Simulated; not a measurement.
**CH4Si+ (doublet): one geometry, many settings**

What do other methods and options give for CH4Si+ (doublet) at this geometry, and how long do they take?

Computed with an electronic-structure code, Gaussian basis. Level: the settings change from run to run.

23 further runs of the same task are left out: 10 that didn't finish, 13 set aside as unsound or not needed.

## 1. The geometry

The geometry is a PBE0/def2-TZVP stationary point (not a proven minimum) of the parent state, kept for this charge and spin.

6 atoms, charge 1, spin multiplicity 2.

Atoms are counted from 1 here; the program's logs count them from 0.

Bond lengths: Si1–C2 1.699 Å, Si1–H3 1.478 Å, Si1–H4 1.478 Å, C2–H5 1.084 Å, C2–H6 1.084 Å. Angles: C2–Si1–H3 122.7°, C2–Si1–H4 122.7°, H3–Si1–H4 114.7°, Si1–C2–H5 122.2°, Si1–C2–H6 122.2°, H5–C2–H6 115.7°.

## 2. HF/def2-SVP

Input file in.yaml:

```yaml
crystal:
  periodic: [false, false, false]
  atoms:
    - {symbol: Si, position_ang: [0.000000, 0.000000, 0.529889]}
    - {symbol: C, position_ang: [0.000000, 0.000000, -1.168891]}
    - {symbol: H, position_ang: [0.000000, 1.244456, 1.327628]}
    - {symbol: H, position_ang: [0.000000, -1.244456, 1.327628]}
    - {symbol: H, position_ang: [0.000000, 0.917470, -1.745809]}
    - {symbol: H, position_ang: [0.000000, -0.917470, -1.745809]}
basis:
  gaussian: {orbitals: def2-SVP}
total_charge: 1
magnetization: {spin_polarized: false, initial_magnetization: 1}
hamiltonian: {xc: hf}
scf: {lower_state_search: off}
output: {orbitals: {seedname: orbitals}}
```

Launch:

```
dft run in.yaml --threads 1 --pin off --events-out ev --progress --plain --max-ram 2393MiB
```

The program printed:

```text
Functional definition: HF
  name "HF"
  cite "Fock, Z. Phys. 61, 126 (1930) doi:10.1007/BF01340294"
  parent pbe
  exchange = exact_x
  correlation = 0
these checks for a lower state are left out or cut short: stability, starts, cluster_reference, orbital_swaps, neighbouring_geometries, increment
524 factors; integrals over basis functions are off by at most 1.0e-3 eV
mean field evaluation 1: about -8941.8180 eV, gradient 2.3e1 eV
mean field evaluation 2: about -8941.8179 eV, gradient 2.3e1 eV
mean field evaluation 4: about -8943.4251 eV, gradient 1.9e0 eV
mean field evaluation 8: about -8943.4394 eV, gradient 4.3e-4 eV
mean field -8943.43939649 eV, -328.6653357402 hartree, gradient 8.1e-7 eV, S^2 0.750000; 0 other end points of the search recorded, 0 dependent functions left out
reference -8943.43939649 eV, -328.6653357402 hartree; 12, 11 occupied and 40, 41 virtual orbitals, 524 factors
Total energy: -8943.43939649 eV, -328.6653357402 hartree
Checks for a lower state left out: stability, starts, cluster_reference, orbital_swaps, neighbouring_geometries, increment
```

Run time: 0.21 s. Hardware: 1 thread of Arm Neoverse V1, shared host.

## 3. BCCD(T) on UHF/STO-3G

in.yaml, as its differences from that of step 2:

```diff
@@ -10,7 +10,7 @@
 basis:
-  gaussian: {orbitals: def2-SVP}
+  gaussian: {orbitals: STO-3G}
 total_charge: 1
-magnetization: {spin_polarized: false, initial_magnetization: 1}
-hamiltonian: {xc: hf}
-scf: {lower_state_search: off}
-output: {orbitals: {seedname: orbitals}}
+magnetization: {spin_polarized: true, initial_magnetization: 1}
+correlation: {method: bccd_t, electrons: outside_noble_gas}
+scf: {omitted_lower_state_checks: [cluster_reference]}
+output: {forces: true}
```

Same command.

The program printed:

```text
Functional definition: HF
  name "HF"
  cite "Fock, Z. Phys. 61, 126 (1930) doi:10.1007/BF01340294"
  parent pbe
  exchange = exact_x
  correlation = 0
these checks for a lower state are left out or cut short: cluster_reference
212 factors; integrals over basis functions are off by at most 2.1e-5 eV
mean field evaluation 1: about -8844.6848 eV, gradient 7.8e0 eV
mean field evaluation 2: about -8844.6983 eV, gradient 7.8e0 eV
mean field evaluation 4: about -8845.1863 eV, gradient 8.7e-1 eV
mean field evaluation 8: about -8845.2018 eV, gradient 7.6e-3 eV
mean field -8845.20182021 eV, -325.0551713995 hartree, gradient 2.3e-6 eV, S^2 0.758828; 0 other end points of the search recorded, 0 dependent functions left out
6 core orbitals not correlated: weight in the atoms' cores, before any rotation towards them, 1.000 or more for the frozen orbitals, at most 0.000 for the correlated occupied ones
reference -8845.20182021 eV, -325.0551713995 hartree; 6, 5 occupied and 6, 7 virtual orbitals, 212 factors
second order -2.03601198 eV of doubles, -0.00000000 eV of singles
cycle   1  -2.57962017 eV  change   -5.4e-1 eV  update   6.3e-2
cycle   2  -2.87681726 eV  change   -3.0e-1 eV  update   2.9e-2
cycle   3  -2.89534650 eV  change   -1.9e-2 eV  update   9.7e-3
cycle   4  -2.89171607 eV  change    3.6e-3 eV  update   3.6e-3
cycle   5  -2.89083373 eV  change    8.8e-4 eV  update   1.0e-3
cycle   6  -2.89017530 eV  change    6.6e-4 eV  update   3.5e-4
cycle   7  -2.88996998 eV  change    2.1e-4 eV  update   1.4e-4
cycle   8  -2.88998370 eV  change   -1.4e-5 eV  update   5.0e-5
cycle   9  -2.88994034 eV  change    4.3e-5 eV  update   1.3e-5
cycle  10  -2.88994517 eV  change   -4.8e-6 eV  update   2.8e-6
perturbative correction -0.03245305 eV, -0.0011926278 hartree
the calculation of the forces begins
Total energy: -8848.12421843 eV, -325.1625675534 hartree
Atom 0 at     0.000000     0.000000     0.529889 Å, force     0.000000    -0.000000     5.092670 eV/Å
Atom 1 at     0.000000     0.000000    -1.168891 Å, force    -0.000000    -0.000000    -2.740947 eV/Å
Atom 2 at     0.000000     1.244456     1.327628 Å, force    -0.000000    -0.231755    -0.462147 eV/Å
Atom 3 at     0.000000    -1.244456     1.327628 Å, force     0.000000     0.231755    -0.462147 eV/Å
Atom 4 at     0.000000     0.917470    -1.745809 Å, force    -0.000000     0.999179    -0.713714 eV/Å
Atom 5 at     0.000000    -0.917470    -1.745809 Å, force     0.000000    -0.999179    -0.713714 eV/Å
Dipole moment:    -0.000000     0.000000     0.126260 e Å
Checks for a lower state left out: cluster_reference
```

It took 0.45 s on 1 thread of Arm Neoverse V1, shared host.

From the report: ⟨S²⟩ of the determinant 0.759 (pure doublet: 0.75); correlation -2.9224 eV; largest double amplitude 0.07.

## 4. CASSCF(7,4)/STO-3G

in.yaml, as its differences from that of step 3:

```diff
@@ -12,5 +12,3 @@
 total_charge: 1
-magnetization: {spin_polarized: true, initial_magnetization: 1}
-correlation: {method: bccd_t, electrons: outside_noble_gas}
-scf: {omitted_lower_state_checks: [cluster_reference]}
-output: {forces: true}
+magnetization: {spin_polarized: false, initial_magnetization: 1}
+correlation: {active_space: {window: {electrons: 7, orbitals: 4}, states: [{multiplicity: 2, weights: [1, 0.5]}]}}
```

Launched as before.

The program printed:

```text
Functional definition: HF
  name "HF"
  cite "Fock, Z. Phys. 61, 126 (1930) doi:10.1007/BF01340294"
  parent pbe
  exchange = exact_x
  correlation = 0
307 factors; integrals over basis functions are off by at most 2.6e-8 eV
mean field evaluation 1: about -8844.6861 eV, gradient 1.1e1 eV
mean field evaluation 2: about -8844.6935 eV, gradient 1.0e1 eV
mean field evaluation 4: about -8845.1260 eV, gradient 1.3e0 eV
mean field evaluation 8: about -8845.1335 eV, gradient 8.9e-3 eV
mean field -8845.13345427 eV, -325.0526589975 hartree, gradient 2.7e-6 eV, S^2 0.750000; 0 other end points of the search recorded, 0 dependent functions left out
reference -8845.13345427 eV, -325.0526589975 hartree; 12, 11 occupied and 6, 7 virtual orbitals, 307 factors
state -8845.07950588 eV, -325.0506764308 hartree
state -8839.24007499 eV, -324.8360813039 hartree
Total energy: -8843.13302892 eV, -324.9791447218 hartree
```

Run time: 0.3 s. Hardware: 1 thread of Arm Neoverse V1, shared host.

From the report: 4 determinants; active occupations (of the averaged states) 2.00, 2.00, 1.67, 1.33.

## 5. BCCD(T) on UHF/STO-3G

in.yaml, as its differences from that of step 4:

```diff
@@ -12,3 +12,4 @@
 total_charge: 1
-magnetization: {spin_polarized: false, initial_magnetization: 1}
-correlation: {active_space: {window: {electrons: 7, orbitals: 4}, states: [{multiplicity: 2, weights: [1, 0.5]}]}}
+magnetization: {spin_polarized: true, initial_magnetization: 1}
+correlation: {method: bccd_t, electrons: outside_noble_gas}
+output: {forces: true}
```

Launched as before.

The program printed:

```text
Functional definition: HF
  name "HF"
  cite "Fock, Z. Phys. 61, 126 (1930) doi:10.1007/BF01340294"
  parent pbe
  exchange = exact_x
  correlation = 0
212 factors; integrals over basis functions are off by at most 2.1e-5 eV
mean field evaluation 1: about -8844.6848 eV, gradient 7.8e0 eV
mean field evaluation 2: about -8844.6983 eV, gradient 7.8e0 eV
mean field evaluation 4: about -8845.1863 eV, gradient 8.7e-1 eV
mean field evaluation 8: about -8845.2018 eV, gradient 7.6e-3 eV
mean field evaluation 16: about -8845.1861 eV, gradient 4.2e-1 eV
mean field -8845.20182021 eV, -325.0551713995 hartree, gradient 2.3e-6 eV, S^2 0.758828; 0 other end points of the search recorded, 0 dependent functions left out
6 core orbitals not correlated: weight in the atoms' cores, before any rotation towards them, 1.000 or more for the frozen orbitals, at most 0.000 for the correlated occupied ones
reference -8845.20182021 eV, -325.0551713995 hartree; 6, 5 occupied and 6, 7 virtual orbitals, 212 factors
second order -2.03601198 eV of doubles, -0.00000000 eV of singles
cycle   1  -2.57962017 eV  change   -5.4e-1 eV  update   6.3e-2
cycle   2  -2.87681726 eV  change   -3.0e-1 eV  update   2.9e-2
cycle   3  -2.89534650 eV  change   -1.9e-2 eV  update   9.7e-3
cycle   4  -2.89171607 eV  change    3.6e-3 eV  update   3.6e-3
cycle   5  -2.89083373 eV  change    8.8e-4 eV  update   1.0e-3
cycle   6  -2.89017530 eV  change    6.6e-4 eV  update   3.5e-4
cycle   7  -2.88996998 eV  change    2.1e-4 eV  update   1.4e-4
cycle   8  -2.88998370 eV  change   -1.4e-5 eV  update   5.0e-5
cycle   9  -2.88994034 eV  change    4.3e-5 eV  update   1.3e-5
cycle  10  -2.88994517 eV  change   -4.8e-6 eV  update   2.8e-6
perturbative correction -0.03245305 eV, -0.0011926278 hartree
the calculation of the forces begins
Total energy: -8848.12421843 eV, -325.1625675534 hartree
Atom 0 at     0.000000     0.000000     0.529889 Å, force     0.000000    -0.000000     5.092670 eV/Å
Atom 1 at     0.000000     0.000000    -1.168891 Å, force    -0.000000    -0.000000    -2.740947 eV/Å
Atom 2 at     0.000000     1.244456     1.327628 Å, force    -0.000000    -0.231755    -0.462147 eV/Å
Atom 3 at     0.000000    -1.244456     1.327628 Å, force     0.000000     0.231755    -0.462147 eV/Å
Atom 4 at     0.000000     0.917470    -1.745809 Å, force    -0.000000     0.999179    -0.713714 eV/Å
Atom 5 at     0.000000    -0.917470    -1.745809 Å, force     0.000000    -0.999179    -0.713714 eV/Å
Dipole moment:    -0.000000     0.000000     0.126260 e Å
```

It took 0.48 s on 1 thread of Arm Neoverse V1, shared host.

From the report: ⟨S²⟩ of the determinant 0.759 (pure doublet: 0.75); correlation -2.9224 eV; largest double amplitude 0.07.

## 6. BCCD(T) on UHF/cc-pVDZ

in.yaml, as its differences from that of step 5:

```diff
@@ -10,3 +10,3 @@
 basis:
-  gaussian: {orbitals: STO-3G}
+  gaussian: {orbitals: cc-pVDZ}
 total_charge: 1
@@ -14,2 +14,2 @@
 correlation: {method: bccd_t, electrons: outside_noble_gas}
-output: {forces: true}
+scf: {lower_state_search: off}
```

The command is unchanged.

The program printed:

```text
Functional definition: HF
  name "HF"
  cite "Fock, Z. Phys. 61, 126 (1930) doi:10.1007/BF01340294"
  parent pbe
  exchange = exact_x
  correlation = 0
these checks for a lower state are left out or cut short: stability, starts, cluster_reference, orbital_swaps, neighbouring_geometries, increment
488 factors; integrals over basis functions are off by at most 1.2e-3 eV
mean field evaluation 1: about -8945.0653 eV, gradient 1.7e1 eV
mean field evaluation 2: about -8945.1228 eV, gradient 1.7e1 eV
mean field evaluation 4: about -8946.8366 eV, gradient 1.2e0 eV
mean field evaluation 8: about -8946.8532 eV, gradient 8.7e-4 eV
mean field -8946.85324384 eV, -328.7907923162 hartree, gradient 5.6e-6 eV, S^2 0.755861; 0 other end points of the search recorded, 0 dependent functions left out
6 core orbitals not correlated: weight in the atoms' cores, before any rotation towards them, 1.000 or more for the frozen orbitals, at most 0.000 for the correlated occupied ones
reference -8946.85324384 eV, -328.7907923162 hartree; 6, 5 occupied and 40, 41 virtual orbitals, 488 factors
second order -5.23118218 eV of doubles, -0.00000000 eV of singles
cycle   1  -5.98123306 eV  change   -7.5e-1 eV  update   5.9e-2
cycle   2  -6.22499898 eV  change   -2.4e-1 eV  update   2.1e-2
cycle   3  -6.23602660 eV  change   -1.1e-2 eV  update   6.5e-3
cycle   4  -6.23343059 eV  change    2.6e-3 eV  update   2.9e-3
cycle   5  -6.23305718 eV  change    3.7e-4 eV  update   1.2e-3
cycle   6  -6.23295756 eV  change    1.0e-4 eV  update   4.1e-4
cycle   7  -6.23300009 eV  change   -4.3e-5 eV  update   1.4e-4
cycle   8  -6.23300135 eV  change   -1.3e-6 eV  update   4.9e-5
cycle   9  -6.23298105 eV  change    2.0e-5 eV  update   1.7e-5
cycle  10  -6.23297862 eV  change    2.4e-6 eV  update   5.9e-6
perturbative correction -0.14522767 eV, -0.0053370186 hartree
Total energy: -8953.23145013 eV, -329.0251870741 hartree
Checks for a lower state left out: stability, starts, cluster_reference, orbital_swaps, neighbouring_geometries, increment
```

It took 1.8 s on 1 thread of Arm Neoverse V1, shared host.

From the report: ⟨S²⟩ of the determinant 0.756 (pure doublet: 0.75); correlation -6.3782 eV; largest double amplitude 0.03.

## 7. CCSDT(Q)/B on ROHF/STO-3G

in.yaml, as its differences from that of step 6:

```diff
@@ -10,6 +10,6 @@
 basis:
-  gaussian: {orbitals: cc-pVDZ}
+  gaussian: {orbitals: STO-3G}
 total_charge: 1
-magnetization: {spin_polarized: true, initial_magnetization: 1}
-correlation: {method: bccd_t, electrons: outside_noble_gas}
-scf: {lower_state_search: off}
+magnetization: {spin_polarized: false, initial_magnetization: 1}
+hamiltonian: {pseudopotentials: {relativity: scalar}}
+correlation: {method: ccsdt_q_b, electrons: all}
```

Launched as before.

The program printed:

```text
Functional definition: HF
  name "HF"
  cite "Fock, Z. Phys. 61, 126 (1930) doi:10.1007/BF01340294"
  parent pbe
  exchange = exact_x
  correlation = 0
307 factors; integrals over basis functions are off by at most 2.4e-8 eV
mean field evaluation 1: about -8857.5774 eV, gradient 1.0e1 eV
mean field evaluation 2: about -8857.5849 eV, gradient 1.0e1 eV
mean field evaluation 4: about -8858.0139 eV, gradient 1.3e0 eV
mean field evaluation 8: about -8858.0216 eV, gradient 8.9e-3 eV
mean field evaluation 16: about -8858.0164 eV, gradient 3.0e-1 eV
mean field -8858.02156413 eV, -325.5262882992 hartree, gradient 2.7e-6 eV, S^2 0.750000; 0 other end points of the search recorded, 0 dependent functions left out
reference -8858.02156413 eV, -325.5262882992 hartree; 12, 11 occupied and 6, 7 virtual orbitals, 307 factors
second order -2.16705791 eV of doubles, -0.03187542 eV of singles
cycle   1  -2.74303461 eV  change   -5.4e-1 eV  update   6.5e-2
cycle   2  -3.08101667 eV  change   -3.4e-1 eV  update   2.8e-2
cycle   3  -3.10114366 eV  change   -2.0e-2 eV  update   7.8e-3
cycle   4  -3.10642871 eV  change   -5.3e-3 eV  update   3.7e-3
cycle   5  -3.10553981 eV  change    8.9e-4 eV  update   1.3e-3
cycle   6  -3.10486107 eV  change    6.8e-4 eV  update   4.9e-4
cycle   7  -3.10475697 eV  change    1.0e-4 eV  update   1.9e-4
cycle   8  -3.10477976 eV  change   -2.3e-5 eV  update   7.0e-5
cycle   9  -3.10477826 eV  change    1.5e-6 eV  update   3.2e-5
cycle  10  -3.10477542 eV  change    2.8e-6 eV  update   1.2e-5
cycle  11  -3.10477562 eV  change   -2.0e-7 eV  update   4.3e-6
cycle  12  -3.10477539 eV  change    2.3e-7 eV  update   1.8e-6
perturbative correction -0.00202441 eV, -0.0000743955 hartree
Total energy: -8861.12836393 eV, -325.6404610859 hartree
Relativity: scalar
```

Wall time 13 s (1 thread of Arm Neoverse V1, shared host); peak memory 0.53 GiB.

From the report: correlation -3.1068 eV; T1 0.011; largest double amplitude 0.07.

## 8. The runs in one table

Where basis and cores are those of an earlier UCCSDT(Q)/cc-pVDZ run (-8953.2624 eV), and the state is the same kind, the miss against it is given.

| level | correlated | functions | energy (eV) | from UCCSDT(Q) (meV) | time |
| --- | --- | --- | --- | --- | --- |
| HF/def2-SVP |  | 52 | -8943.4394 |  | 0.21 s |
| BCCD(T) on UHF/STO-3G | outside noble gas | 18 | -8848.1242 |  | 0.45 s |
| CASSCF(7,4)/STO-3G (mean of several states) |  | 18 | -8843.1330 |  | 0.3 s |
| BCCD(T) on UHF/STO-3G | outside noble gas | 18 | -8848.1242 |  | 0.48 s |
| BCCD(T) on UHF/cc-pVDZ | outside noble gas | 52 | -8953.2315 | 30.9 | 1.8 s |
| CCSDT(Q)/B on ROHF/STO-3G (relativity set) | all | 18 | -8861.1284 |  | 13 s |

## 9. Results

```
quantity                                             value
    runs                                                 6
quickest                               HF/def2-SVP, 0.21 s
 slowest  CCSDT(Q)/B on ROHF/STO-3G (relativity set), 13 s
```

Total energies in different bases, with other cores or another treatment of relativity can't be set against each other. CCSDT(Q)/B on ROHF/STO-3G (relativity set) took 62 times as long as HF/def2-SVP; the jobs differ in more than the method.
